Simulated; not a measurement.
# N2H (quartet): PBE, BLYP, r2SCAN, B97M-V, PBE0, B3LYP over vertical spin and charge gaps, def2-QZVPP

How well do these functionals follow the top wave-function level for N2H (quartet) over vertical spin and charge gaps?

Program: an electronic-structure code, Gaussian basis. Level of theory: def2-QZVPP, all electrons in the functionals. These are calculated values, not measurements.

Plan: PBE, BLYP, r2SCAN, B97M-V, PBE0, B3LYP, at charge 0, quartet; charge 0, doublet; charge 0, sextet; charge 1, triplet; charge 1, quintet.

## (1) What is computed

The geometry is a PBE0/def2-TZVP stationary point (not a proven minimum).

3 atoms, charge 0, spin multiplicity 4.

Atoms are counted from 1 here; the program's logs count them from 0.

Bond lengths: N1–N2 1.443 Å, N1–H3 1.031 Å. Angles: N2–N1–H3 107.0°.

Geometry (Å):

```
atom    x (Å)     y (Å)     z (Å)
  N1  0.00000   0.11966   0.67642
  N2  0.00000  -0.06059  -0.75549
  H3  0.00000  -0.82078   1.09875
```

No dispersion term is added; B97M-V holds VV10 nonlocal correlation. B3LYP takes the VWN-RPA correlation.

The geometry shown and the zero of energy belong to the point charge 0, quartet. The yardstick, UCCSD(T), and other wave-function levels (R restricted, U unrestricted, valence and pair active spaces) come from earlier runs.

## (2) PBE, charge 0, quartet

The input, in.yaml:

```yaml
crystal:
  periodic: [false, false, false]
  atoms:
    - {symbol: N, position_ang: [0.000000, 0.119658, 0.676420]}
    - {symbol: N, position_ang: [0.000000, -0.060594, -0.755487]}
    - {symbol: H, position_ang: [0.000000, -0.820779, 1.098745]}
basis:
  gaussian: {orbitals: "def2-QZVPP.json"}
magnetization: {spin_polarized: true, initial_magnetization: 3}
hamiltonian: {xc: {name: PBE}}
output: {orbitals: {seedname: orbitals}}
```

The run is started by

```sh
dft run in.yaml --threads 1 --pin off --events-out ev --progress --plain --max-ram 2393MiB
```

What it wrote (excerpt; [...] marks lines left out):

```text
Functional definition: PBE
  name "PBE"
  cite "Perdew, Burke & Ernzerhof, Phys. Rev. Lett. 77, 3865 (1996) doi:10.1103/PhysRevLett.77.3865"
  parent pbe
[...]
408 factors; their error is unknown
[...]
mean field -2987.72368710 eV, -109.7968203490 hartree, gradient 1.7e-5 eV, S^2 3.757706; 4 other end points of the search recorded, 0 dependent functions left out
reference -2987.72372003 eV, -109.7968215591 hartree; 9, 6 occupied and 135, 138 virtual orbitals, 408 factors
Total energy: -2987.72372003 eV, -109.7968215591 hartree
```

It took 4.1 s on 1 thread of Arm Neoverse V2, shared host.

From the report: ⟨S²⟩ of the determinant 3.758 (pure quartet: 3.75).

## (3) PBE, charge 0, doublet

Edit in.yaml of step 2 so:

```diff
@@ -8,3 +8,3 @@
   gaussian: {orbitals: "def2-QZVPP.json"}
-magnetization: {spin_polarized: true, initial_magnetization: 3}
+magnetization: {spin_polarized: true, initial_magnetization: 1}
 hamiltonian: {xc: {name: PBE}}
```

Launched as before.

What it wrote (excerpt; [...] marks lines left out):

```text
Functional definition: PBE
  name "PBE"
  cite "Perdew, Burke & Ernzerhof, Phys. Rev. Lett. 77, 3865 (1996) doi:10.1103/PhysRevLett.77.3865"
  parent pbe
[...]
408 factors; their error is unknown
[...]
mean field -2990.58792971 eV, -109.9020793234 hartree, gradient 2.1e-5 eV, S^2 0.768967; 5 other end points of the search recorded, 0 dependent functions left out
reference -2990.58795950 eV, -109.9020804183 hartree; 8, 7 occupied and 136, 137 virtual orbitals, 408 factors
Total energy: -2990.58795950 eV, -109.9020804183 hartree
```

Run time: 4.4 s. Hardware: 1 thread of Arm Neoverse V2, shared host.

From the report: ⟨S²⟩ of the determinant 0.769 (pure doublet: 0.75).

From charge 0, quartet: -66.1 kcal/mol.

## (4) PBE, charge 0, sextet

Edit in.yaml of step 3 so:

```diff
@@ -8,3 +8,3 @@
   gaussian: {orbitals: "def2-QZVPP.json"}
-magnetization: {spin_polarized: true, initial_magnetization: 1}
+magnetization: {spin_polarized: true, initial_magnetization: 5}
 hamiltonian: {xc: {name: PBE}}
```

Launched as before.

What it wrote (excerpt; [...] marks lines left out):

```text
Functional definition: PBE
  name "PBE"
  cite "Perdew, Burke & Ernzerhof, Phys. Rev. Lett. 77, 3865 (1996) doi:10.1103/PhysRevLett.77.3865"
  parent pbe
[...]
408 factors; their error is unknown
[...]
mean field -2979.41212261 eV, -109.4913759877 hartree, gradient 5.6e-5 eV, S^2 8.754841; 1 other end points of the search recorded, 0 dependent functions left out
reference -2979.41215462 eV, -109.4913771643 hartree; 10, 5 occupied and 134, 139 virtual orbitals, 408 factors
Total energy: -2979.41215462 eV, -109.4913771643 hartree
```

Wall time 2.9 s (1 thread of Arm Neoverse V2, shared host).

From the report: ⟨S²⟩ of the determinant 8.755 (pure sextet: 8.75).

From charge 0, quartet: +191.7 kcal/mol.

## (5) PBE, charge 1, triplet

Edit in.yaml of step 4 so:

```diff
@@ -8,3 +8,4 @@
   gaussian: {orbitals: "def2-QZVPP.json"}
-magnetization: {spin_polarized: true, initial_magnetization: 5}
+total_charge: 1
+magnetization: {spin_polarized: true, initial_magnetization: 2}
 hamiltonian: {xc: {name: PBE}}
```

Same command.

What it wrote (excerpt; [...] marks lines left out):

```text
Functional definition: PBE
  name "PBE"
  cite "Perdew, Burke & Ernzerhof, Phys. Rev. Lett. 77, 3865 (1996) doi:10.1103/PhysRevLett.77.3865"
  parent pbe
[...]
408 factors; their error is unknown
[...]
mean field -2977.31294455 eV, -109.4142326170 hartree, gradient 5.8e-6 eV, S^2 2.014933; 15 other end points of the search recorded, 0 dependent functions left out
reference -2977.31297030 eV, -109.4142335635 hartree; 8, 6 occupied and 136, 138 virtual orbitals, 408 factors
Total energy: -2977.31297030 eV, -109.4142335635 hartree
```

Run time: 17 s. Hardware: 1 thread of Arm Neoverse V2, shared host.

From the report: ⟨S²⟩ of the determinant 2.015 (pure triplet: 2.00).

From charge 0, quartet: +240.1 kcal/mol.

## (6) PBE, charge 1, quintet

Edit in.yaml of step 5 so:

```diff
@@ -9,3 +9,3 @@
 total_charge: 1
-magnetization: {spin_polarized: true, initial_magnetization: 2}
+magnetization: {spin_polarized: true, initial_magnetization: 4}
 hamiltonian: {xc: {name: PBE}}
```

The command is unchanged.

What it wrote (excerpt; [...] marks lines left out):

```text
Functional definition: PBE
  name "PBE"
  cite "Perdew, Burke & Ernzerhof, Phys. Rev. Lett. 77, 3865 (1996) doi:10.1103/PhysRevLett.77.3865"
  parent pbe
[...]
408 factors; their error is unknown
[...]
mean field -2975.00465653 eV, -109.3294045971 hartree, gradient 5.2e-5 eV, S^2 6.005147; 0 other end points of the search recorded, 0 dependent functions left out
reference -2975.00468529 eV, -109.3294056538 hartree; 9, 5 occupied and 135, 139 virtual orbitals, 408 factors
Total energy: -2975.00468529 eV, -109.3294056538 hartree
```

Run time: 1.6 s. Hardware: 1 thread of Arm Neoverse V2, shared host.

From the report: ⟨S²⟩ of the determinant 6.005 (pure quintet: 6.00).

From charge 0, quartet: +293.3 kcal/mol.

## (7) BLYP, charge 0, quartet

Edit in.yaml of step 6 so:

```diff
@@ -8,5 +8,3 @@
   gaussian: {orbitals: "def2-QZVPP.json"}
-total_charge: 1
-magnetization: {spin_polarized: true, initial_magnetization: 4}
-hamiltonian: {xc: {name: PBE}}
-output: {orbitals: {seedname: orbitals}}
+magnetization: {spin_polarized: true, initial_magnetization: 3}
+hamiltonian: {xc: {name: BLYP}}
```

The command is unchanged.

What it wrote (excerpt; [...] marks lines left out):

```text
Functional definition: BLYP
  name "BLYP"
  cite "Becke, Phys. Rev. A 38, 3098 (1988) doi:10.1103/PhysRevA.38.3098"
  cite "Lee, Yang & Parr, Phys. Rev. B 37, 785 (1988) doi:10.1103/PhysRevB.37.785"
[...]
408 factors; their error is unknown
[...]
mean field -2990.66268197 eV, -109.9048264184 hartree, gradient 2.0e-5 eV, S^2 3.757402; 4 other end points of the search recorded, 0 dependent functions left out
reference -2990.66294904 eV, -109.9048362332 hartree; 9, 6 occupied and 135, 138 virtual orbitals, 408 factors
Total energy: -2990.66294904 eV, -109.9048362332 hartree
```

Wall time 4.3 s (1 thread of Arm Neoverse V2, shared host).

From the report: ⟨S²⟩ of the determinant 3.757 (pure quartet: 3.75).

## (8) BLYP, charge 0, doublet

Edit in.yaml of step 7 so:

```diff
@@ -8,3 +8,3 @@
   gaussian: {orbitals: "def2-QZVPP.json"}
-magnetization: {spin_polarized: true, initial_magnetization: 3}
+magnetization: {spin_polarized: true, initial_magnetization: 1}
 hamiltonian: {xc: {name: BLYP}}
```

The command is unchanged.

What it wrote (excerpt; [...] marks lines left out):

```text
Functional definition: BLYP
  name "BLYP"
  cite "Becke, Phys. Rev. A 38, 3098 (1988) doi:10.1103/PhysRevA.38.3098"
  cite "Lee, Yang & Parr, Phys. Rev. B 37, 785 (1988) doi:10.1103/PhysRevB.37.785"
[...]
408 factors; their error is unknown
[...]
mean field -2993.58074084 eV, -110.0120631040 hartree, gradient 2.0e-5 eV, S^2 0.767006; 3 other end points of the search recorded, 0 dependent functions left out
reference -2993.58099755 eV, -110.0120725378 hartree; 8, 7 occupied and 136, 137 virtual orbitals, 408 factors
Total energy: -2993.58099755 eV, -110.0120725378 hartree
```

It took 3.6 s on 1 thread of Arm Neoverse V2, shared host.

From the report: ⟨S²⟩ of the determinant 0.767 (pure doublet: 0.75).

From charge 0, quartet: -67.3 kcal/mol.

## (9) BLYP, charge 0, sextet

Edit in.yaml of step 8 so:

```diff
@@ -8,3 +8,3 @@
   gaussian: {orbitals: "def2-QZVPP.json"}
-magnetization: {spin_polarized: true, initial_magnetization: 1}
+magnetization: {spin_polarized: true, initial_magnetization: 5}
 hamiltonian: {xc: {name: BLYP}}
```

Launched as before.

What it wrote (excerpt; [...] marks lines left out):

```text
Functional definition: BLYP
  name "BLYP"
  cite "Becke, Phys. Rev. A 38, 3098 (1988) doi:10.1103/PhysRevA.38.3098"
  cite "Lee, Yang & Parr, Phys. Rev. B 37, 785 (1988) doi:10.1103/PhysRevB.37.785"
[...]
408 factors; their error is unknown
[...]
mean field -2982.27403845 eV, -109.5965494551 hartree, gradient 5.9e-5 eV, S^2 8.755141; 1 other end points of the search recorded, 0 dependent functions left out
reference -2982.27428864 eV, -109.5965586495 hartree; 10, 5 occupied and 134, 139 virtual orbitals, 408 factors
Total energy: -2982.27428864 eV, -109.5965586495 hartree
```

Wall time 3 s (1 thread of Arm Neoverse V2, shared host).

From the report: ⟨S²⟩ of the determinant 8.755 (pure sextet: 8.75).

From charge 0, quartet: +193.4 kcal/mol.

## (10) BLYP, charge 1, triplet

Edit in.yaml of step 9 so:

```diff
@@ -8,3 +8,4 @@
   gaussian: {orbitals: "def2-QZVPP.json"}
-magnetization: {spin_polarized: true, initial_magnetization: 5}
+total_charge: 1
+magnetization: {spin_polarized: true, initial_magnetization: 2}
 hamiltonian: {xc: {name: BLYP}}
```

Launched as before.

What it wrote (excerpt; [...] marks lines left out):

```text
Functional definition: BLYP
  name "BLYP"
  cite "Becke, Phys. Rev. A 38, 3098 (1988) doi:10.1103/PhysRevA.38.3098"
  cite "Lee, Yang & Parr, Phys. Rev. B 37, 785 (1988) doi:10.1103/PhysRevB.37.785"
[...]
408 factors; their error is unknown
[...]
mean field -2980.37341412 eV, -109.5267027992 hartree, gradient 2.3e-6 eV, S^2 2.014313; 13 other end points of the search recorded, 0 dependent functions left out
reference -2980.37362597 eV, -109.5267105846 hartree; 8, 6 occupied and 136, 138 virtual orbitals, 408 factors
Total energy: -2980.37362597 eV, -109.5267105846 hartree
```

Wall time 15 s (1 thread of Arm Neoverse V2, shared host).

From the report: ⟨S²⟩ of the determinant 2.014 (pure triplet: 2.00).

From charge 0, quartet: +237.3 kcal/mol.

## (11) BLYP, charge 1, quintet

Edit in.yaml of step 10 so:

```diff
@@ -9,3 +9,3 @@
 total_charge: 1
-magnetization: {spin_polarized: true, initial_magnetization: 2}
+magnetization: {spin_polarized: true, initial_magnetization: 4}
 hamiltonian: {xc: {name: BLYP}}
```

The command is unchanged.

What it wrote (excerpt; [...] marks lines left out):

```text
Functional definition: BLYP
  name "BLYP"
  cite "Becke, Phys. Rev. A 38, 3098 (1988) doi:10.1103/PhysRevA.38.3098"
  cite "Lee, Yang & Parr, Phys. Rev. B 37, 785 (1988) doi:10.1103/PhysRevB.37.785"
[...]
408 factors; their error is unknown
[...]
mean field -2977.96550314 eV, -109.4382137029 hartree, gradient 2.3e-5 eV, S^2 6.005116; 0 other end points of the search recorded, 0 dependent functions left out
reference -2977.96572006 eV, -109.4382216744 hartree; 9, 5 occupied and 135, 139 virtual orbitals, 408 factors
Total energy: -2977.96572006 eV, -109.4382216744 hartree
```

It took 1.7 s on 1 thread of Arm Neoverse V2, shared host.

From the report: ⟨S²⟩ of the determinant 6.005 (pure quintet: 6.00).

From charge 0, quartet: +292.8 kcal/mol.

## (12) r2SCAN, charge 0, quartet

Edit in.yaml of step 11 so:

```diff
@@ -8,4 +8,3 @@
   gaussian: {orbitals: "def2-QZVPP.json"}
-total_charge: 1
-magnetization: {spin_polarized: true, initial_magnetization: 4}
-hamiltonian: {xc: {name: BLYP}}
+magnetization: {spin_polarized: true, initial_magnetization: 3}
+hamiltonian: {xc: {name: r2SCAN}}
```

Same command.

What it wrote (excerpt; [...] marks lines left out):

```text
Functional definition: r2SCAN
  name "r2SCAN"
  cite "Furness, Kaplan, Ning, Perdew & Sun, J. Phys. Chem. Lett. 11, 8208 (2020) doi:10.1021/acs.jpclett.0c02405"
  cite "Furness, Kaplan, Ning, Perdew & Sun, J. Phys. Chem. Lett. 11, 9248 (2020) doi:10.1021/acs.jpclett.0c03077"
  parent r2scan
[...]
408 factors; their error is unknown
[...]
mean field -2989.76911664 eV, -109.8719884983 hartree, gradient 2.2e-5 eV, S^2 3.765730; 1 other end points of the search recorded, 0 dependent functions left out
reference -2989.76912652 eV, -109.8719888613 hartree; 9, 6 occupied and 135, 138 virtual orbitals, 408 factors
Total energy: -2989.76912652 eV, -109.8719888613 hartree
```

Wall time 4.6 s (1 thread of Arm Neoverse V2, shared host).

From the report: ⟨S²⟩ of the determinant 3.766 (pure quartet: 3.75).

## (13) r2SCAN, charge 0, doublet

Edit in.yaml of step 12 so:

```diff
@@ -8,3 +8,3 @@
   gaussian: {orbitals: "def2-QZVPP.json"}
-magnetization: {spin_polarized: true, initial_magnetization: 3}
+magnetization: {spin_polarized: true, initial_magnetization: 1}
 hamiltonian: {xc: {name: r2SCAN}}
```

The command is unchanged.

What it wrote (excerpt; [...] marks lines left out):

```text
Functional definition: r2SCAN
  name "r2SCAN"
  cite "Furness, Kaplan, Ning, Perdew & Sun, J. Phys. Chem. Lett. 11, 8208 (2020) doi:10.1021/acs.jpclett.0c02405"
  cite "Furness, Kaplan, Ning, Perdew & Sun, J. Phys. Chem. Lett. 11, 9248 (2020) doi:10.1021/acs.jpclett.0c03077"
  parent r2scan
[...]
408 factors; their error is unknown
[...]
mean field -2992.12286908 eV, -109.9584873049 hartree, gradient 2.6e-5 eV, S^2 0.882955; 2 other end points of the search recorded, 0 dependent functions left out
reference -2992.12287843 eV, -109.9584876484 hartree; 8, 7 occupied and 136, 137 virtual orbitals, 408 factors
Total energy: -2992.12287843 eV, -109.9584876484 hartree
```

Run time: 6 s. Hardware: 1 thread of Arm Neoverse V2, shared host.

From the report: ⟨S²⟩ of the determinant 0.883 (pure doublet: 0.75).

From charge 0, quartet: -54.3 kcal/mol.

## (14) r2SCAN, charge 0, sextet

Edit in.yaml of step 13 so:

```diff
@@ -8,3 +8,3 @@
   gaussian: {orbitals: "def2-QZVPP.json"}
-magnetization: {spin_polarized: true, initial_magnetization: 1}
+magnetization: {spin_polarized: true, initial_magnetization: 5}
 hamiltonian: {xc: {name: r2SCAN}}
```

The command is unchanged.

What it wrote (excerpt; [...] marks lines left out):

```text
Functional definition: r2SCAN
  name "r2SCAN"
  cite "Furness, Kaplan, Ning, Perdew & Sun, J. Phys. Chem. Lett. 11, 8208 (2020) doi:10.1021/acs.jpclett.0c02405"
  cite "Furness, Kaplan, Ning, Perdew & Sun, J. Phys. Chem. Lett. 11, 9248 (2020) doi:10.1021/acs.jpclett.0c03077"
  parent r2scan
[...]
408 factors; their error is unknown
[...]
mean field -2981.50810709 eV, -109.5684019968 hartree, gradient 1.2e-5 eV, S^2 8.760738; 3 other end points of the search recorded, 0 dependent functions left out
reference -2981.50811786 eV, -109.5684023925 hartree; 10, 5 occupied and 134, 139 virtual orbitals, 408 factors
Total energy: -2981.50811786 eV, -109.5684023925 hartree
```

Run time: 7 s. Hardware: 1 thread of Arm Neoverse V2, shared host.

From the report: ⟨S²⟩ of the determinant 8.761 (pure sextet: 8.75).

From charge 0, quartet: +190.5 kcal/mol.

## (15) r2SCAN, charge 1, triplet

Edit in.yaml of step 14 so:

```diff
@@ -8,3 +8,4 @@
   gaussian: {orbitals: "def2-QZVPP.json"}
-magnetization: {spin_polarized: true, initial_magnetization: 5}
+total_charge: 1
+magnetization: {spin_polarized: true, initial_magnetization: 2}
 hamiltonian: {xc: {name: r2SCAN}}
```

Launched as before.

What it wrote (excerpt; [...] marks lines left out):

```text
Functional definition: r2SCAN
  name "r2SCAN"
  cite "Furness, Kaplan, Ning, Perdew & Sun, J. Phys. Chem. Lett. 11, 8208 (2020) doi:10.1021/acs.jpclett.0c02405"
  cite "Furness, Kaplan, Ning, Perdew & Sun, J. Phys. Chem. Lett. 11, 9248 (2020) doi:10.1021/acs.jpclett.0c03077"
  parent r2scan
[...]
408 factors; their error is unknown
[...]
mean field -2978.98713220 eV, -109.4757578783 hartree, gradient 7.6e-6 eV, S^2 2.069591; 12 other end points of the search recorded, 0 dependent functions left out
reference -2978.98714012 eV, -109.4757581694 hartree; 8, 6 occupied and 136, 138 virtual orbitals, 408 factors
Total energy: -2978.98714012 eV, -109.4757581694 hartree
```

It took 34 s on 1 thread of Arm Neoverse V2, shared host.

From the report: ⟨S²⟩ of the determinant 2.070 (pure triplet: 2.00).

From charge 0, quartet: +248.6 kcal/mol.

## (16) r2SCAN, charge 1, quintet

Edit in.yaml of step 15 so:

```diff
@@ -9,3 +9,3 @@
 total_charge: 1
-magnetization: {spin_polarized: true, initial_magnetization: 2}
+magnetization: {spin_polarized: true, initial_magnetization: 4}
 hamiltonian: {xc: {name: r2SCAN}}
```

Launched as before.

What it wrote (excerpt; [...] marks lines left out):

```text
Functional definition: r2SCAN
  name "r2SCAN"
  cite "Furness, Kaplan, Ning, Perdew & Sun, J. Phys. Chem. Lett. 11, 8208 (2020) doi:10.1021/acs.jpclett.0c02405"
  cite "Furness, Kaplan, Ning, Perdew & Sun, J. Phys. Chem. Lett. 11, 9248 (2020) doi:10.1021/acs.jpclett.0c03077"
  parent r2scan
[...]
408 factors; their error is unknown
[...]
mean field -2977.17098950 eV, -109.4090158652 hartree, gradient 2.5e-5 eV, S^2 6.009892; 0 other end points of the search recorded, 0 dependent functions left out
reference -2977.17099791 eV, -109.4090161741 hartree; 9, 5 occupied and 135, 139 virtual orbitals, 408 factors
Total energy: -2977.17099791 eV, -109.4090161741 hartree
```

Run time: 3.4 s. Hardware: 1 thread of Arm Neoverse V2, shared host.

From the report: ⟨S²⟩ of the determinant 6.010 (pure quintet: 6.00).

From charge 0, quartet: +290.5 kcal/mol.

## (17) B97M-V, charge 0, quartet

Edit in.yaml of step 16 so:

```diff
@@ -8,4 +8,3 @@
   gaussian: {orbitals: "def2-QZVPP.json"}
-total_charge: 1
-magnetization: {spin_polarized: true, initial_magnetization: 4}
-hamiltonian: {xc: {name: r2SCAN}}
+magnetization: {spin_polarized: true, initial_magnetization: 3}
+hamiltonian: {xc: {name: B97M-V}}
```

Launched as before.

What it wrote (excerpt; [...] marks lines left out):

```text
Functional definition: B97M-V
  name "B97M-V"
  cite "Mardirossian & Head-Gordon, J. Chem. Phys. 142, 074111 (2015) doi:10.1063/1.4907719"
  cite "Becke, J. Chem. Phys. 107, 8554 (1997) doi:10.1063/1.475007"
  cite "Vydrov & Van Voorhis, J. Chem. Phys. 133, 244103 (2010) doi:10.1063/1.3521275"
  # Of w^i u^j: cxij and so on, Table III.
[...]
  gx(w, u) = cx00 + cx01*u + cx02*u^2 + (cx10 + cx11*u)*w
[...]
  gos(w, u) = cos00 + cos01*u + cos03*u^3 + cos10*w + cos32*w^3*u^2
[...]
      + integral(e_c_pw_mod_opposite_spin*gos(b97_w_opposite, b97_u_opposite)) + vv10(b, c)
408 factors; their error is unknown
[...]
mean field -2990.61787205 eV, -109.9031796841 hartree, gradient 2.0e-5 eV, S^2 3.764906; 1 other end points of the search recorded, 0 dependent functions left out
reference -2990.61791470 eV, -109.9031812515 hartree; 9, 6 occupied and 135, 138 virtual orbitals, 408 factors
Total energy: -2990.61791470 eV, -109.9031812515 hartree
```

Wall time 7.5 s (1 thread of Arm Neoverse V2, shared host).

From the report: ⟨S²⟩ of the determinant 3.765 (pure quartet: 3.75).

## (18) B97M-V, charge 0, doublet

Edit in.yaml of step 17 so:

```diff
@@ -8,3 +8,3 @@
   gaussian: {orbitals: "def2-QZVPP.json"}
-magnetization: {spin_polarized: true, initial_magnetization: 3}
+magnetization: {spin_polarized: true, initial_magnetization: 1}
 hamiltonian: {xc: {name: B97M-V}}
```

Same command.

What it wrote (excerpt; [...] marks lines left out):

```text
Functional definition: B97M-V
  name "B97M-V"
  cite "Mardirossian & Head-Gordon, J. Chem. Phys. 142, 074111 (2015) doi:10.1063/1.4907719"
  cite "Becke, J. Chem. Phys. 107, 8554 (1997) doi:10.1063/1.475007"
  cite "Vydrov & Van Voorhis, J. Chem. Phys. 133, 244103 (2010) doi:10.1063/1.3521275"
  # Of w^i u^j: cxij and so on, Table III.
[...]
  gx(w, u) = cx00 + cx01*u + cx02*u^2 + (cx10 + cx11*u)*w
[...]
  gos(w, u) = cos00 + cos01*u + cos03*u^3 + cos10*w + cos32*w^3*u^2
[...]
      + integral(e_c_pw_mod_opposite_spin*gos(b97_w_opposite, b97_u_opposite)) + vv10(b, c)
408 factors; their error is unknown
[...]
mean field -2993.03821451 eV, -109.9921256292 hartree, gradient 5.3e-5 eV, S^2 0.858786; 2 other end points of the search recorded, 0 dependent functions left out
reference -2993.03825493 eV, -109.9921271144 hartree; 8, 7 occupied and 136, 137 virtual orbitals, 408 factors
Total energy: -2993.03825493 eV, -109.9921271144 hartree
```

Run time: 8.5 s. Hardware: 1 thread of Arm Neoverse V2, shared host.

From the report: ⟨S²⟩ of the determinant 0.859 (pure doublet: 0.75).

From charge 0, quartet: -55.8 kcal/mol.

(Part 1 of 2 ends here.)
